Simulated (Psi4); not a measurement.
# H2S (SMILES S) at B3LYP/6-31G(d) (spherical functions), part 2 of 2

Psi4 1.11. Earlier steps stand in the parts before.

## 3. The triplet: the energy at UB3LYP/6-31G(d) (spherical functions)

The input, h2s.dat:

```
memory 1600 mb

molecule geom {
  0 3
  S      0.495500    -0.280600     0.243900
  H      0.097900     0.997700     0.162400
  H     -0.593400    -0.717100    -0.406300
  symmetry c1
  no_reorient
  no_com
}

set basis 6-31G*
set reference uks
set puream true
set e_convergence 1e-09
set d_convergence 1e-08
set scf_type pk
set dft_radial_points 99
set dft_spherical_points 590
set maxiter 100

e, wfn = energy('b3lyp', return_wfn=True)
```

Started as:

```bash
$ psi4 -i h2s.dat -o h2s.out -n 1
```

h2s.out:

```text
Psi4 1.11 release

   => Loading Basis Set <=

    Name: 6-31G*
    Role: ORBITAL
    Keyword: BASIS

         ---------------------------------------------------------
                                   SCF
                              UKS Reference
                        1 Threads,   1525 MiB Core
         ---------------------------------------------------------

  ==> Geometry <==

    Molecular point group: c1
    Full point group: C1

    Geometry (in Angstrom), charge = 0, multiplicity = 3:

       Center              X                  Y                   Z               Mass
    ------------   -----------------  -----------------  -----------------  -----------------
         S            0.495500000000    -0.280600000000     0.243900000000    31.972071174400
         H            0.097900000000     0.997700000000     0.162400000000     1.007825032230
         H           -0.593400000000    -0.717100000000    -0.406300000000     1.007825032230

  Running in c1 symmetry.

  Rotational constants: A =      8.94035  B =      1.35267  C =      1.17491 [cm^-1]
  Rotational constants: A = 268024.91617  B =  40552.11315  C =  35222.89637 [MHz]
  Nuclear repulsion =   12.899079478906824

  Charge       = 0
  Multiplicity = 3
  Electrons    = 18
  Nalpha       = 10
  Nbeta        = 8

  ==> Algorithm <==

  SCF Algorithm Type is PK.
  DIIS enabled.
  MOM disabled.
  Fractional occupation disabled.
  Guess Type is SAD.
  Energy threshold   = 1.00e-09
  Density threshold  = 1.00e-08
  Integral threshold = 1.00e-12

  ==> Primary Basis <==

  Basis Set: 6-31G*
    Blend: 6-31G*
    Number of shells: 12
    Number of basis functions: 22
    Number of Cartesian functions: 23
    Spherical Harmonics?: true
    Max angular momentum: 2

  ==> DFT Potential <==

   => LibXC <=

    Version 7.1.2

   => Composite Functional: B3LYP <=

    B3LYP Hyb-GGA Exchange-Correlation Functional

    Deriv               =              1
    GGA                 =           TRUE
    Meta                =          FALSE

    Exchange Hybrid     =           TRUE
    MP2 Hybrid          =          FALSE

   => Exchange Functionals <=

    0.0800   Slater exchange
    0.7200         Becke 88

   => Exact (HF) Exchange <=

    0.2000               HF

   => Correlation Functionals <=

    0.1900   Vosko, Wilk & Nusair (VWN5_RPA)
    0.8100   Lee, Yang & Parr

   => LibXC Density Thresholds  <==

    XC_HYB_GGA_XC_B3LYP:  1.00E-15

   => Molecular Quadrature <=

    Radial Scheme          =       TREUTLER
    Pruning Scheme         =           NONE
    Nuclear Scheme         =       TREUTLER

    Blocking Scheme        =         OCTREE
    BS radius alpha        =              1
    Pruning alpha          =              1
    Radial Points          =             99
    Spherical Points       =            590
    Total Points           =         166889
    Total Blocks           =           1279
    Max Points             =            256
    Max Functions          =             22
    Weights Tolerance      =       1.00E-15

  ==> Integral Setup <==

  Using in-core PK algorithm.
   Calculation information:
      Number of atoms:                   3
      Number of AO shells:              12
      Number of primitives:             35
      Number of atomic orbitals:        23
      Number of basis functions:        22

      Integral cutoff                 1.00e-12
      Number of threads:                 1

  Performing in-core PK
  Using 64262 doubles for integral storage.
  We computed 3081 shell quartets total.
  Whereas there are 3081 unique shell quartets.

  ==> DiskJK: Disk-Based J/K Matrices <==

    J tasked:                  Yes
    K tasked:                  Yes
    wK tasked:                  No
    Memory [MiB]:             1042
    Schwarz Cutoff:          1E-12

  Cached 100.0% of DFT collocation blocks in 0.100 [GiB].

  Minimum eigenvalue in the overlap matrix is 3.1127109019E-02.
  Reciprocal condition number of the overlap matrix is 9.1106726682E-03.
    Using symmetric orthogonalization.

  ==> Pre-Iterations <==

  SCF Guess: Superposition of Atomic Densities via on-the-fly atomic UHF (no occupation information).

   -------------------------
    Irrep   Nso     Nmo
   -------------------------
     A         22      22
   -------------------------
    Total      22      22
   -------------------------

  ==> Iterations <==

                        Total Energy        Delta E     RMS |[F,P]|

   @UKS iter SAD:  -399.22298943850922   -3.99223e+02   0.00000e+00
   @UKS iter   1:  -399.15696189783745    6.60275e-02   6.19041e-03 DIIS/ADIIS
   @UKS iter   2:  -399.16454623576823   -7.58434e-03   4.46354e-03 DIIS/ADIIS
   @UKS iter   3:  -399.17110115945172   -6.55492e-03   3.20163e-04 DIIS/ADIIS
   @UKS iter   4:  -399.17114267723406   -4.15178e-05   4.32983e-05 DIIS
   @UKS iter   5:  -399.17114381831806   -1.14108e-06   6.02784e-06 DIIS
   @UKS iter   6:  -399.17114385157726   -3.32592e-08   1.25188e-06 DIIS
   @UKS iter   7:  -399.17114385285646   -1.27920e-09   1.96569e-07 DIIS
   @UKS iter   8:  -399.17114385287266   -1.62004e-11   6.68625e-08 DIIS
   @UKS iter   9:  -399.17114385287408   -1.42109e-12   7.72587e-09 DIIS
  Energy and wave function converged.

  ==> Post-Iterations <==

   Electrons on quadrature grid:
      Nalpha   =   10.0000000156 ; deviation = 1.555e-08
      Nbeta    =    8.0000000120 ; deviation = 1.199e-08
      Ntotal   =   18.0000000275 ; deviation = 2.754e-08

   @Spin Contamination Metric:   3.511043743E-03
   @S^2 Expected:                2.000000000E+00
   @S^2 Observed:                2.003511044E+00
   @S   Expected:                1.000000000E+00
   @S   Observed:                1.000000000E+00

    Orbital Energies [Eh]
    ---------------------

    Alpha Occupied:

       1A    -88.930419     2A     -8.004987     3A     -5.975133
       4A     -5.962622     5A     -5.961138     6A     -0.803686
       7A     -0.480017     8A     -0.407560     9A     -0.352565
      10A     -0.062522

    Alpha Virtual:

      11A      0.030138    12A      0.293764    13A      0.294858
      14A      0.311955    15A      0.321017    16A      0.650216
      17A      0.676982    18A      0.687790    19A      0.699727
      20A      0.713668    21A      0.973583    22A      1.173181

    Beta Occupied:

       1A    -88.923044     2A     -7.997617     3A     -5.957444
       4A     -5.955834     5A     -5.952725     6A     -0.750401
       7A     -0.438718     8A     -0.363977

    Beta Virtual:

       9A     -0.201975    10A      0.045738    11A      0.071757
      12A      0.313628    13A      0.317692    14A      0.341823
      15A      0.352825    16A      0.691657    17A      0.725955
      18A      0.746441    19A      0.754689    20A      0.764849
      21A      1.035743    22A      1.216047

    Final Occupation by Irrep:
              A
    DOCC [     8 ]
    SOCC [     2 ]
    NA   [    10 ]
    NB   [     8 ]

  @UKS Final Energy:  -399.17114385287408

   => Energetics <=

    Nuclear Repulsion Energy =             12.8990794789068239
    One-Electron Energy =                -575.7094872850922229
    Two-Electron Energy =                 184.9370620848160058
    DFT Exchange-Correlation Energy =     -21.2977981315047558
    Empirical Dispersion Energy =           0.0000000000000000
    VV10 Nonlocal Energy =                  0.0000000000000000
    Total Energy =                       -399.1711438528740814

  UHF NO Occupations:
  HONO-2 :    8  A 1.9986544
  HONO-1 :    9  A 1.0000000
  HONO-0 :   10  A 1.0000000
  LUNO+0 :   11  A 0.0013456
  LUNO+1 :   12  A 0.0002464
  LUNO+2 :   13  A 0.0001645
  LUNO+3 :   14  A 0.0000000

Computation Completed

Properties will be evaluated at   0.000000,   0.000000,   0.000000 [a0]

Properties computed using the SCF density matrix

 Multipole Moments:

 ------------------------------------------------------------------------------------
     Multipole            Electronic (a.u.)      Nuclear  (a.u.)        Total (a.u.)
 ------------------------------------------------------------------------------------

 L = 1.  Multiply by 2.5417464519 to convert [e a0] to [Debye]
 Dipole X            :        -14.2887495           14.0453894           -0.2433600
 Dipole Y            :          8.0919569           -7.9538573            0.1380996
 Dipole Z            :         -7.0333212            6.9135630           -0.1197581
 Magnitude           :                                                    0.3043643

 ------------------------------------------------------------------------------------

	total time  =          5 seconds =       0.08 minutes

    Psi4 run time: 0:00:04.91
```

Wall time 6.6 s (1 thread of AMD EPYC 7R43 (Zen 3), shared host); peak memory 0.3 GiB.

## 4. Results

What follows sums up all 2 parts.

At B3LYP/6-31G* (spherical functions):

```
                                        quantity          value
                           singlet: total energy  -399.38241 Eh
                          singlet: dipole moment         1.43 D
                            singlet: HOMO energy       -7.12 eV
                            singlet: LUMO energy        0.57 eV
                          singlet: HOMO–LUMO gap        7.69 eV
               singlet: largest force on an atom     0.255 eV/Å
                           triplet: total energy  -399.17114 Eh
                          triplet: dipole moment         0.77 D
     triplet: HOMO energy (highest over α and β)       -1.70 eV
                                   triplet: ⟨S²⟩          2.004
vertical energy of the triplet above the singlet       5.749 eV
```

**Reading.** At this shape the triplet lies 5.75 eV (133 kcal/mol) above the singlet. The largest force (singlet) is 0.26 eV/Å: the shape isn't a stationary point for this species at this level. Mulliken charges (singlet) run from -0.24 on S1 to +0.12 on H2; they depend strongly on the basis. At B3LYP/6-31G*: The measured dipole moment is 0.97 D (NIST CCCBDB); the computed value is 0.46 D (47 %) too high.
